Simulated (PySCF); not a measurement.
# 2,2-difluoropropane (C₃H₆F₂): NMR shifts and electronic excitations in gas and solvents

Aim: compute the NMR shifts and electronic excitations of 2,2-difluoropropane (C₃H₆F₂) (`CC(C)(F)F`), and see what a dielectric continuum does where one was used.

The runs use PySCF 2.14.0, with density-fitted response routines of our own; the level of theory stands in each step. All values are computed, except where a source is named. Atoms are numbered from 0 throughout.

**The experiment to reproduce.**

G. Saielli, R. Bini, A. Bagno, Computational 19F NMR. 2. Organic compounds, RSC Adv. 2014, ESI (exp. from Berger-Braun-Kalinowski 1994 and Everett 1995) reports: 19F shift of F3, F4 against CFCl3 (phase not stated) -84.5 ppm.

NIST CCCBDB Release 22 (SRD 101), experimental dipoles reports, for the gas: dipole moment 2.4 D.

The runs below are set against these values where they give the same quantity.

**1. Starting geometry**

11 atoms, charge 0, multiplicity 1; geometry from: GFN2-xTB. The atoms were then displaced at random by about 0.01 Å, so the start is not that level's minimum.

Bonds of the start (Å): C0–C1 1.55, C1–C2 1.53, C1–F3 1.37, C1–F4 1.36, C0–H5 1.08, C0–H6 1.07, C0–H7 1.10, C2–H8 1.10, C2–H9 1.07, C2–H10 1.08.

**2. Geometry optimisation at PBE0-D3(BJ)/def2-TZVP**

What the job is given:

```
{"job": {"xc": "PBE0", "basis": "def2-TZVP", "d3": "d3bj", "grid": 2, "shake": 0.01, "kind": "geom"}, "charge": 0, "multiplicity": 1}
C      1.312810    -0.220580    -0.040840
C     -0.036320     0.539760     0.040260
C     -1.281050    -0.346240    -0.012400
F     -0.066750     1.469980    -0.970270
F     -0.058820     1.287610     1.177720
H      1.338370    -0.735380    -0.985340
H      1.389270    -0.888280     0.788290
H      2.124830     0.527460    -0.008860
H     -1.241220    -1.032730     0.850410
H     -1.280220    -0.897560    -0.929220
H     -2.162780     0.270140     0.074590
```

The run is started by

```console
OMP_NUM_THREADS=1 python probes_run.py task.json out
```

The driver reads the jobs from task.json and runs them one after another.

What it wrote:

```text
step   0  E = -317.43442291  max force = 0.035160
step   1  E = -317.43170850  max force = 0.016512
step   2  E = -317.43663216  max force = 0.010718
step   3  E = -317.43743748  max force = 0.004087
step   4  E = -317.43750804  max force = 0.001633
step   5  E = -317.43751839  max force = 0.000544
step   6  E = -317.43752156  max force = 0.000227
optimisation converged
```

Wall time 89 s (1 thread of AMD EPYC 7R43, shared host); peak memory 0.87 GiB.

Along the way: (the energy doesn't fall at every step)

```
step  energy from step 0 (eV)  largest force component (eV/Å)
   0                   0.0000                          1.8080
   1                   0.0739                          0.8491
   2                  -0.0601                          0.5511
   3                  -0.0820                          0.2102
   4                  -0.0840                          0.0840
   5                  -0.0842                          0.0280
   6                  -0.0843                          0.0117
```

Distances of close pairs at the start and the end, largest changes first:

```
  bond  before (Å)  after (Å)  change (Å)
 C0–C1       1.551      1.505      -0.046
 C1–C2       1.529      1.504      -0.024
 C0–H6       1.067      1.090      +0.023
 C2–H9       1.070      1.090      +0.020
 C0–H7       1.105      1.090      -0.014
 C0–H5       1.076      1.090      +0.014
 C2–H8       1.103      1.090      -0.013
C2–H10       1.079      1.090      +0.011
```

The end geometry stands in the next job.

```
                         at the end point                value
  point group (found at 0.08 Å tolerance)                  C2v
rotational constants (GHz, main isotopes)  5.181, 4.877, 4.846
                        dipole moment (D)                 2.32
```

**3. Shielding tensors: PBE0/pcSseg-2**

What the job is given:

```
{"job": {"kind": "nmr", "xc": "PBE0", "basis": "pcSseg-2"}, "charge": 0, "multiplicity": 1}
C      0.744300     1.027227    -0.296303
C     -0.464861     0.229696     0.110405
C     -0.275529    -1.260942     0.183126
F     -1.485002     0.500882    -0.763344
F     -0.895931     0.677785     1.331228
H      1.071408     0.727581    -1.292085
H      1.556043     0.862161     0.412445
H      0.488088     2.086816    -0.307344
H      0.513190    -1.503224     0.895809
H     -0.001077    -1.650143    -0.797551
H     -1.206766    -1.726134     0.506540
```

With the program's defaults for keys left out, this is: GIAO PBE0/pcSseg-2 NMR shielding, non-relativistic, gas phase.

What it wrote:

```text
coarse grid: 9152 points
cycle   1  E = -317.3397980918  dE =  4.610e-01  |g| = 7.373e-01  |ddm| = 2.011e+00
cycle   2  E = -317.2696281396  dE =  7.017e-02  |g| = 1.035e+00  |ddm| = 7.706e-01
cycle   3  E = -317.4308789485  dE = -1.613e-01  |g| = 8.709e-02  |ddm| = 4.443e-01
cycle   4  E = -317.4322986915  dE = -1.420e-03  |g| = 2.803e-02  |ddm| = 6.069e-02
cycle   5  E = -317.4324677410  dE = -1.690e-04  |g| = 3.120e-03  |ddm| = 1.850e-02
cycle   6  E = -317.4324694041  dE = -1.663e-06  |g| = 9.854e-04  |ddm| = 2.561e-03
final grid: 89064 points
cycle   7  E = -317.4318351430  dE = -1.021e-04  |g| = 7.024e-03  |ddm| = 4.164e-02
cycle   8  E = -317.4318295293  dE =  5.614e-06  |g| = 9.158e-03  |ddm| = 8.484e-03
cycle   9  E = -317.4318456347  dE = -1.611e-05  |g| = 1.000e-03  |ddm| = 4.593e-03
cycle  10  E = -317.4318457718  dE = -1.370e-07  |g| = 3.412e-04  |ddm| = 6.437e-04
cycle  11  E = -317.4318457913  dE = -1.952e-08  |g| = 3.075e-05  |ddm| = 1.835e-04
cycle  12  E = -317.4318457915  dE = -1.600e-10  |g| = 7.959e-06  |ddm| = 2.985e-05
converged SCF energy = -317.4318457915

GIAO shielding tensors (ppm)
atom      isotropic    diamagn.    paramagn.     s11        s22        s33       span
  0 C      159.251     244.886     -85.635    143.232    147.444    187.076     43.845
  1 C       54.395     237.062    -182.666     40.380     48.828     73.977     33.597
  2 C      159.260     244.895     -85.635    143.221    147.458    187.101     43.880
  3 F      277.378     469.770    -192.392    172.440    325.348    334.346    161.907
  4 F      277.110     469.752    -192.643    174.294    322.582    334.453    160.159
  5 H       30.143      30.590      -0.447     26.747     28.367     35.316      8.569
  6 H       30.152      30.608      -0.456     26.735     28.394     35.328      8.593
  7 H       29.826      29.362       0.464     26.559     27.881     35.039      8.479
  8 H       30.149      30.616      -0.468     26.720     28.416     35.311      8.591
  9 H       30.145      30.582      -0.438     26.761     28.347     35.327      8.566
 10 H       29.827      29.361       0.466     26.557     27.880     35.045      8.487
```

Run time: 30 s. Hardware: 1 thread of AMD EPYC 7R43, shared host; peak memory 1.1 GiB.

The references, computed at this level on geometries of the same kind, shield at (ppm): 1H TMS 31.52, 13C TMS 186.0, 19F CFCl3 174.3. Their shielding less the atom's gives the shift. The references are single molecules in the gas phase, so shifts against H2O, NH3, PH3, H3PO4 or CFCl3 are not on the usual liquid scales and can be off by tens of ppm. Atoms listed in one row are averaged.

```
                  atoms                                 environment  σ (ppm)  δ (ppm)  measured
                     C1  fully substituted sp3 carbon bonded to 2 F     54.4    131.6         –
                 C0, C2                               methyl carbon    159.3     26.8         –
H5, H6, H7, H8, H9, H10                 hydrogen on a methyl carbon    30.04     1.48         –
                 F3, F4                     fluorine of a CF2 group    277.2   -102.9     -84.5
```

Measured data from: G. Saielli, R. Bini, A. Bagno, Computational 19F NMR. 2. Organic compounds, RSC Adv. 2014, ESI (exp. from Berger-Braun-Kalinowski 1994 and Everett 1995), against CFCl3.

The run also stored atomic charges by several schemes (e):

```
 atoms  Mulliken    IAO  Hirshfeld  ESP fit
C0, C2     -0.07  -0.46      -0.14    -0.69
    C1      0.48   0.59       0.18     0.81
F3, F4     -0.29  -0.32      -0.11    -0.29
```

Mayer bond orders: C0–C1 0.99, C1–C2 1.00, C1–F3 0.94, C1–F4 0.94.

**4. Nuclear shieldings: KT3/pcSseg-2**

The job, as its differences from that of step 3:

```diff
@@ -1,2 +1,2 @@
-{"job": {"kind": "nmr", "xc": "PBE0", "basis": "pcSseg-2"}, "charge": 0, "multiplicity": 1}
+{"job": {"kind": "nmr", "xc": "KT3", "basis": "pcSseg-2", "pop": false}, "charge": 0, "multiplicity": 1}
 C      0.744300     1.027227    -0.296303
```

With the program's defaults for keys left out, this is: GIAO KT3/pcSseg-2 NMR shielding, non-relativistic, gas phase.

What it wrote:

```text
coarse grid: 9152 points
cycle   1  E = -321.8536704833  dE =  4.172e-01  |g| = 9.532e-01  |ddm| = 1.999e+00
cycle   2  E = -321.5511990450  dE =  3.025e-01  |g| = 1.677e+00  |ddm| = 1.616e+00
cycle   3  E = -321.9993980376  dE = -4.482e-01  |g| = 1.757e-01  |ddm| = 1.178e+00
cycle   4  E = -322.0057498846  dE = -6.352e-03  |g| = 5.138e-02  |ddm| = 1.385e-01
cycle   5  E = -322.0063649416  dE = -6.151e-04  |g| = 4.680e-03  |ddm| = 3.439e-02
cycle   6  E = -322.0063683443  dE = -3.403e-06  |g| = 5.995e-04  |ddm| = 2.953e-03
final grid: 89064 points
cycle   7  E = -322.0065215200  dE = -3.668e-04  |g| = 2.472e-02  |ddm| = 1.277e-01
cycle   8  E = -322.0063333753  dE =  1.881e-04  |g| = 4.302e-02  |ddm| = 3.146e-02
cycle   9  E = -322.0066019507  dE = -2.686e-04  |g| = 2.445e-03  |ddm| = 2.121e-02
cycle  10  E = -322.0066031099  dE = -1.159e-06  |g| = 8.253e-04  |ddm| = 2.196e-03
cycle  11  E = -322.0066032716  dE = -1.616e-07  |g| = 1.003e-04  |ddm| = 8.012e-04
cycle  12  E = -322.0066032738  dE = -2.224e-09  |g| = 2.650e-05  |ddm| = 1.315e-04
cycle  13  E = -322.0066032739  dE = -1.469e-10  |g| = 7.971e-06  |ddm| = 2.411e-05
converged SCF energy = -322.0066032739

GIAO shielding tensors (ppm)
atom      isotropic    diamagn.    paramagn.     s11        s22        s33       span
  0 C      157.441     245.298     -87.857    142.146    145.470    184.706     42.560
  1 C       52.736     237.400    -184.663     41.544     45.110     71.555     30.011
  2 C      157.452     245.307     -87.856    142.139    145.486    184.730     42.590
  3 F      266.020     471.653    -205.633    161.733    311.687    324.642    162.909
  4 F      265.746     471.628    -205.882    163.621    308.792    324.826    161.204
  5 H       30.230      31.035      -0.805     26.976     28.566     35.149      8.173
  6 H       30.239      31.054      -0.815     26.964     28.592     35.162      8.197
  7 H       29.984      29.453       0.531     26.945     28.133     34.875      7.931
  8 H       30.236      31.065      -0.829     26.950     28.613     35.146      8.196
  9 H       30.232      31.024      -0.792     26.990     28.547     35.159      8.169
 10 H       29.985      29.453       0.532     26.942     28.131     34.881      7.939
```

It took 44 s on 1 thread of AMD EPYC 7R43, shared host; peak memory 0.98 GiB.

This run: δ C1 130.5, C0 25.8, F3 -120.4, H5 1.48 ppm (means over like atoms).

**5. NMR shieldings: wB97X-D/pcSseg-2**

The job, as its differences from that of step 4:

```diff
@@ -1,2 +1,2 @@
-{"job": {"kind": "nmr", "xc": "KT3", "basis": "pcSseg-2", "pop": false}, "charge": 0, "multiplicity": 1}
+{"job": {"kind": "nmr", "xc": "wB97X-D", "basis": "pcSseg-2", "pop": false}, "charge": 0, "multiplicity": 1}
 C      0.744300     1.027227    -0.296303
```

With the program's defaults for keys left out, this is: GIAO wB97X-D/pcSseg-2 NMR shielding, non-relativistic, gas phase.

What it wrote:

```text
coarse grid: 9152 points
cycle   1  E = -317.5698349208  dE =  5.774e-01  |g| = 7.803e-01  |ddm| = 2.006e+00
cycle   2  E = -317.5568710593  dE =  1.296e-02  |g| = 9.119e-01  |ddm| = 6.580e-01
cycle   3  E = -317.6725711791  dE = -1.157e-01  |g| = 5.305e-02  |ddm| = 3.300e-01
cycle   4  E = -317.6730499862  dE = -4.788e-04  |g| = 2.146e-02  |ddm| = 3.742e-02
cycle   5  E = -317.6731494373  dE = -9.945e-05  |g| = 3.708e-03  |ddm| = 1.648e-02
cycle   6  E = -317.6731526585  dE = -3.221e-06  |g| = 6.330e-04  |ddm| = 3.174e-03
final grid: 89064 points
cycle   7  E = -317.6749275973  dE = -2.250e-04  |g| = 1.123e-02  |ddm| = 4.629e-02
cycle   8  E = -317.6749265022  dE =  1.095e-06  |g| = 1.211e-02  |ddm| = 9.522e-03
cycle   9  E = -317.6749465000  dE = -2.000e-05  |g| = 8.007e-04  |ddm| = 4.411e-03
cycle  10  E = -317.6749465967  dE = -9.666e-08  |g| = 4.055e-04  |ddm| = 7.102e-04
cycle  11  E = -317.6749466303  dE = -3.361e-08  |g| = 3.349e-05  |ddm| = 2.699e-04
cycle  12  E = -317.6749466307  dE = -4.184e-10  |g| = 1.045e-05  |ddm| = 6.969e-05
converged SCF energy = -317.6749466307

GIAO shielding tensors (ppm)
atom      isotropic    diamagn.    paramagn.     s11        s22        s33       span
  0 C      158.861     244.542     -85.681    142.769    147.079    186.735     43.965
  1 C       54.400     237.557    -183.157     39.826     49.013     74.362     34.535
  2 C      158.870     244.544     -85.674    142.757    147.098    186.754     43.998
  3 F      281.656     469.355    -187.699    177.251    329.727    337.989    160.738
  4 F      281.385     469.341    -187.956    179.026    327.021    338.109    159.083
  5 H       30.239      30.576      -0.338     26.855     28.463     35.398      8.544
  6 H       30.247      30.595      -0.347     26.843     28.489     35.410      8.567
  7 H       29.904      29.342       0.562     26.621     27.983     35.107      8.486
  8 H       30.245      30.602      -0.357     26.829     28.511     35.394      8.565
  9 H       30.240      30.566      -0.326     26.869     28.442     35.409      8.541
 10 H       29.905      29.340       0.565     26.619     27.982     35.114      8.494
```

Wall time 38 s (1 thread of AMD EPYC 7R43, shared host); peak memory 1.1 GiB.

In short: δ C1 131.9, C0 27.4, F3 -96.6, H5 1.50 ppm (means over like atoms).

**6. NMR shieldings: B97-2/pcSseg-2**

The job, as its differences from that of step 5:

```diff
@@ -1,2 +1,2 @@
-{"job": {"kind": "nmr", "xc": "wB97X-D", "basis": "pcSseg-2", "pop": false}, "charge": 0, "multiplicity": 1}
+{"job": {"kind": "nmr", "xc": "B97-2", "basis": "pcSseg-2", "pop": false}, "charge": 0, "multiplicity": 1}
 C      0.744300     1.027227    -0.296303
```

Level: GIAO B97-2/pcSseg-2 NMR shielding, non-relativistic, gas phase.

What it wrote:

```text
coarse grid: 9152 points
cycle   1  E = -317.5668884810  dE =  4.452e-01  |g| = 7.817e-01  |ddm| = 2.016e+00
cycle   2  E = -317.4750711888  dE =  9.182e-02  |g| = 1.131e+00  |ddm| = 8.365e-01
cycle   3  E = -317.6670660829  dE = -1.920e-01  |g| = 9.463e-02  |ddm| = 4.979e-01
cycle   4  E = -317.6688354986  dE = -1.769e-03  |g| = 2.825e-02  |ddm| = 6.741e-02
cycle   5  E = -317.6690102253  dE = -1.747e-04  |g| = 2.979e-03  |ddm| = 1.822e-02
cycle   6  E = -317.6690116806  dE = -1.455e-06  |g| = 9.733e-04  |ddm| = 2.467e-03
final grid: 89064 points
cycle   7  E = -317.6637826506  dE = -1.124e-04  |g| = 6.942e-03  |ddm| = 5.020e-02
cycle   8  E = -317.6637782203  dE =  4.430e-06  |g| = 8.844e-03  |ddm| = 6.907e-03
cycle   9  E = -317.6637888960  dE = -1.068e-05  |g| = 8.127e-04  |ddm| = 3.773e-03
cycle  10  E = -317.6637889984  dE = -1.024e-07  |g| = 3.173e-04  |ddm| = 6.187e-04
cycle  11  E = -317.6637890228  dE = -2.439e-08  |g| = 2.220e-05  |ddm| = 2.257e-04
cycle  12  E = -317.6637890228  dE = -7.435e-11  |g| = 1.890e-06  |ddm| = 1.700e-05
converged SCF energy = -317.6637890228

GIAO shielding tensors (ppm)
atom      isotropic    diamagn.    paramagn.     s11        s22        s33       span
  0 C      158.764     245.293     -86.529    143.253    147.241    185.798     42.545
  1 C       54.774     237.691    -182.917     41.097     49.320     73.906     32.810
  2 C      158.773     245.302     -86.528    143.242    147.257    185.822     42.579
  3 F      280.305     470.385    -190.080    176.287    328.116    336.512    160.226
  4 F      280.042     470.369    -190.327    178.093    325.350    336.682    158.588
  5 H       30.248      30.757      -0.509     26.900     28.504     35.340      8.441
  6 H       30.257      30.775      -0.518     26.888     28.530     35.352      8.464
  7 H       29.934      29.386       0.548     26.714     28.030     35.058      8.344
  8 H       30.254      30.785      -0.531     26.873     28.552     35.336      8.463
  9 H       30.250      30.747      -0.498     26.914     28.484     35.351      8.437
 10 H       29.935      29.385       0.550     26.712     28.028     35.064      8.352
```

Run time: 28 s. Hardware: 1 thread of AMD EPYC 7R43, shared host; peak memory 1.1 GiB.

This run: δ C1 130.6, C0 26.6, F3 -104.2, H5 1.49 ppm (means over like atoms).

**7. Nuclear shieldings: WP04/pcSseg-2 in chloroform**

The job, as its differences from that of step 6:

```diff
@@ -1,2 +1,2 @@
-{"job": {"kind": "nmr", "xc": "B97-2", "basis": "pcSseg-2", "pop": false}, "charge": 0, "multiplicity": 1}
+{"job": {"kind": "nmr", "xc": "WP04", "basis": "pcSseg-2", "pop": false, "solvent": "chloroform"}, "charge": 0, "multiplicity": 1}
 C      0.744300     1.027227    -0.296303
```

With the program's defaults for keys left out, this is: GIAO WP04/pcSseg-2 NMR shielding, non-relativistic, IEF-PCM chloroform.

What it wrote:

```text
coarse grid: 9152 points
cycle   1  E = -324.0276629044  dE =  4.226e-01  |g| = 1.150e+00  |ddm| = 1.976e+00
cycle   2  E = -323.7748575388  dE =  2.528e-01  |g| = 1.743e+00  |ddm| = 1.221e+00
cycle   3  E = -324.2245042909  dE = -4.496e-01  |g| = 1.693e-01  |ddm| = 7.998e-01
cycle   4  E = -324.2301044557  dE = -5.600e-03  |g| = 4.822e-02  |ddm| = 1.197e-01
cycle   5  E = -324.2306380773  dE = -5.336e-04  |g| = 5.944e-03  |ddm| = 3.046e-02
cycle   6  E = -324.2306439740  dE = -5.897e-06  |g| = 2.564e-03  |ddm| = 5.124e-03
final grid: 89064 points
cycle   7  E = -324.2300562243  dE = -1.650e-04  |g| = 1.048e-02  |ddm| = 5.789e-02
cycle   8  E = -324.2300367170  dE =  1.951e-05  |g| = 1.502e-02  |ddm| = 1.199e-02
cycle   9  E = -324.2300767724  dE = -4.006e-05  |g| = 1.465e-03  |ddm| = 6.903e-03
cycle  10  E = -324.2300770586  dE = -2.862e-07  |g| = 5.493e-04  |ddm| = 8.723e-04
cycle  11  E = -324.2300771151  dE = -5.651e-08  |g| = 5.690e-05  |ddm| = 3.032e-04
cycle  12  E = -324.2300771157  dE = -5.521e-10  |g| = 2.098e-05  |ddm| = 5.046e-05
converged SCF energy = -324.2300771157

GIAO shielding tensors (ppm)
atom      isotropic    diamagn.    paramagn.     s11        s22        s33       span
  0 C      147.486     244.260     -96.773    131.772    136.212    174.475     42.704
  1 C       34.405     237.955    -203.549     17.222     33.576     52.418     35.195
  2 C      147.497     244.269     -96.771    131.755    136.240    174.498     42.743
  3 F      285.926     474.010    -188.084    176.677    332.254    348.848    172.171
  4 F      285.673     474.005    -188.332    178.241    330.041    348.736    170.494
  5 H       30.260      30.762      -0.501     27.043     28.573     35.164      8.120
  6 H       30.264      30.771      -0.506     27.028     28.594     35.170      8.142
  7 H       30.108      29.493       0.615     26.996     28.341     34.987      7.991
  8 H       30.261      30.782      -0.521     27.014     28.614     35.156      8.142
  9 H       30.263      30.751      -0.488     27.058     28.556     35.174      8.116
 10 H       30.107      29.492       0.616     26.993     28.338     34.991      7.999
```

Run time: 28 s. Hardware: 1 thread of AMD EPYC 7R43, shared host; peak memory 1.1 GiB.

In short: δ C1 140.7, C0 27.6, F3 -106.9, H5 1.66 ppm (means over like atoms).

**8. Nuclear shieldings: wB97X-D/pcSseg-2 in chloroform**

The job, as its differences from that of step 7:

```diff
@@ -1,2 +1,2 @@
-{"job": {"kind": "nmr", "xc": "WP04", "basis": "pcSseg-2", "pop": false, "solvent": "chloroform"}, "charge": 0, "multiplicity": 1}
+{"job": {"kind": "nmr", "xc": "wB97X-D", "basis": "pcSseg-2", "pop": false, "solvent": "chloroform"}, "charge": 0, "multiplicity": 1}
 C      0.744300     1.027227    -0.296303
```

Method: GIAO wB97X-D/pcSseg-2 NMR shielding, non-relativistic, IEF-PCM chloroform.

What it wrote:

```text
coarse grid: 9152 points
cycle   1  E = -317.5774854224  dE =  5.700e-01  |g| = 7.728e-01  |ddm| = 2.006e+00
cycle   2  E = -317.5681250030  dE =  9.360e-03  |g| = 8.867e-01  |ddm| = 6.222e-01
cycle   3  E = -317.6771495815  dE = -1.090e-01  |g| = 5.057e-02  |ddm| = 3.132e-01
cycle   4  E = -317.6775848012  dE = -4.352e-04  |g| = 2.153e-02  |ddm| = 3.617e-02
cycle   5  E = -317.6776810364  dE = -9.624e-05  |g| = 3.335e-03  |ddm| = 1.585e-02
cycle   6  E = -317.6776836614  dE = -2.625e-06  |g| = 5.646e-04  |ddm| = 2.977e-03
final grid: 89064 points
cycle   7  E = -317.6793853055  dE = -2.258e-04  |g| = 1.122e-02  |ddm| = 4.595e-02
cycle   8  E = -317.6793846870  dE =  6.185e-07  |g| = 1.203e-02  |ddm| = 9.488e-03
cycle   9  E = -317.6794043369  dE = -1.965e-05  |g| = 7.599e-04  |ddm| = 4.208e-03
cycle  10  E = -317.6794044264  dE = -8.948e-08  |g| = 4.040e-04  |ddm| = 7.215e-04
cycle  11  E = -317.6794044602  dE = -3.386e-08  |g| = 3.018e-05  |ddm| = 2.712e-04
cycle  12  E = -317.6794044607  dE = -4.316e-10  |g| = 9.226e-06  |ddm| = 7.032e-05
converged SCF energy = -317.6794044607

GIAO shielding tensors (ppm)
atom      isotropic    diamagn.    paramagn.     s11        s22        s33       span
  0 C      159.428     244.787     -85.358    142.986    147.569    187.730     44.743
  1 C       52.639     237.601    -184.962     36.096     50.025     71.795     35.699
  2 C      159.437     244.789     -85.352    142.972    147.590    187.750     44.779
  3 F      285.034     469.975    -184.941    180.686    333.746    340.671    159.986
  4 F      284.754     469.964    -185.210    182.387    331.107    340.768    158.381
  5 H       30.056      30.364      -0.308     26.596     28.241     35.331      8.735
  6 H       30.061      30.376      -0.316     26.580     28.264     35.339      8.759
  7 H       29.905      29.348       0.557     26.578     27.955     35.184      8.606
  8 H       30.057      30.382      -0.324     26.564     28.285     35.322      8.758
  9 H       30.059      30.357      -0.298     26.612     28.221     35.343      8.731
 10 H       29.906      29.346       0.560     26.575     27.953     35.190      8.615
```

It took 40 s on 1 thread of AMD EPYC 7R43, shared host; peak memory 1.2 GiB.

Key values: δ C1 134.5, C0 27.7, F3 -97.7, H5 1.61 ppm (means over like atoms).

[end of part 1 of 2]
